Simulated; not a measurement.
Chalcopyrite AgGaS2 was calculated with RPBE (PAW).

Run with plane-wave cutoff 520 eV, 8×8×8 k mesh, Fermi–Dirac smearing 0.01 eV, no spin polarisation, scalar-relativistic PAW data made under PBE.

Shape and atoms are relaxed at each volume.

Pressure at four volumes; x = ln(V/23.095 Å³). One pressure is withheld.

```csv
V (Å³/atom),x,P (GPa)
22.171,-0.0408,?
22.633,-0.0202,1.08
23.095,0.0000,0.00
24.019,0.0392,-1.83
```

Pass a parabola P(x) through the three rows shown, estimate the bulk modulus and its pressure derivative near zero pressure, and predict the withheld pressure.

Slopes between the rows: (0.00 − (1.08))/(0.0000 − (-0.0202)) = -53.47 and (-1.83 − (0.00))/(0.0392 − (0.0000)) = -46.68 GPa. Their difference over the span 0.0594 is c = 6.79/0.0594 = 114.3 GPa, so P(x) = 1.08 + (-53.47)(x − (-0.0202)) + 114.3 (x − (-0.0202))(x − (0.0000)). At the middle row B = −dP/dx = −[-53.47 + 114.3 × 0.0202] = 51.2 GPa, and B′ = dB/dP = 2c/B = 4.5. At x = -0.0408 the parabola gives 2.28 GPa; the run gives 2.31 GPa. The Birch–Murnaghan fit to the energies at all volumes has B0 = 51.2 GPa and B′ = 5.0.

Measured, for comparison: bulk modulus 67 GPa (temperature not stated, not corrected to a static lattice, our sources range from 60.0 to 72.2; as tabulated in Toher et al. (2017), arXiv:1611.05714). Computed (rounded) less measured: bulk modulus not scored (sources differ).

Note: the bulk modulus comes from volumes at which shape and atoms were relaxed.
